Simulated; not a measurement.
Given:

Pr2O3:
```yaml
crystal:
  lattice:
    - [3.77875, 0.00000, 0.00000]
    - [-1.88938, 3.27250, 0.00000]
    - [0.00000, 0.00000, 5.85517]
  atoms:
    - { symbol: Pr, position: [0.66667, 0.33333, 0.75758] }
    - { symbol: Pr, position: [0.33333, 0.66667, 0.24242] }
    - { symbol: O, position: [0.66667, 0.33333, 0.35315] }
    - { symbol: O, position: [0.33333, 0.66667, 0.64685] }
    - { symbol: O, position: [0.00000, 0.00000, 0.00000] }
```
The run is spin-polarised; directions of the spins, atom by atom: ↑ ↑ 0 0 0.

This is the PBEsol-relaxed structure.

**Question.** All from PBEsol in a plane-wave PAW code, unless another level is named. Give the electronic character.

**Answer.** metallic (no gap).

**Question.** Predict the density of states at the Fermi level.

**Answer.** 2.3 states/eV per atom (mean over ±0.08 eV).

Space group P-3m1 (La2O3 or Ni2Al3 type). The first step of the workflow began from a Materials Project structure, measured or hypothetical; the Crystallography Open Database copy checked does not list it. COD files the formula under space group No. 150. Its standing as an ambient phase is unchecked. The cell was relaxed with PBEsol under the symmetry of its start; whether a distortion lowers the energy is not shown. Magnetic state: ferromagnetic, chosen from 2 collinear starts compared on coarse meshes (ties went to the first, and starts can fall back to one state), not a proven ground state. Caveat: open 4f shells can settle in a state that is not the lowest. No Hubbard U is applied. The measured gap is 3.90 eV (optical gap; temperature not stated; phase assumed; as given in arXiv:1208.0503), which this level misses. Spin–orbit coupling is left out wherever it is not named.

Potentials: the later of the program's two PAW sets.
